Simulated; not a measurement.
We consider 1T (CdI2-type) ZrSe₂, described by r²SCANh (PAW).

Settings: plane-wave cutoff 520 eV, 9×9×4 k mesh (along the axes of the cell as run), Fermi–Dirac smearing 0.01 eV, scalar-relativistic PAW data made under PBE.

Computed at the level's own relaxed cell.

**Question.** Give the computed equilibrium lattice constant a, lattice parameter c, band gap and smallest direct gap on the k points sampled.

**Answer.** 
equilibrium lattice constant a: 3.807 Å
lattice parameter c: 6.424 Å
band gap: 1.24 eV
smallest direct gap on the k points sampled: 1.94 eV

Measured, for comparison: band gap 1.18 eV (temperature not stated, not corrected to a static lattice, fundamental, indirect, our sources range from 0.90 to 1.20; as tabulated in Rybak et al. (2022), arXiv:2210.12074); lattice constant a 3.77 Å (temperature not stated, not corrected to a static lattice; as tabulated in Björkman (2014), arXiv:1406.2436); lattice parameter c 6.122 Å (temperature not stated, zero-point anharmonic expansion removed (computed with revB86b-DF2); no thermal correction; as tabulated in Björkman (2014), arXiv:1406.2436). Computed (rounded) less measured: lattice constant a +1.0 %, lattice parameter c +4.9 %.

Note: the cell comes from a level without a dispersion term, which matters for the spacing of layers, chains or molecules; the cell has widely spaced layers and the level no dispersion term, so their spacing and the moduli can rest on weak binding.

Spin–orbit coupling is not included.

The computed numbers hold no vibrational or temperature effects.
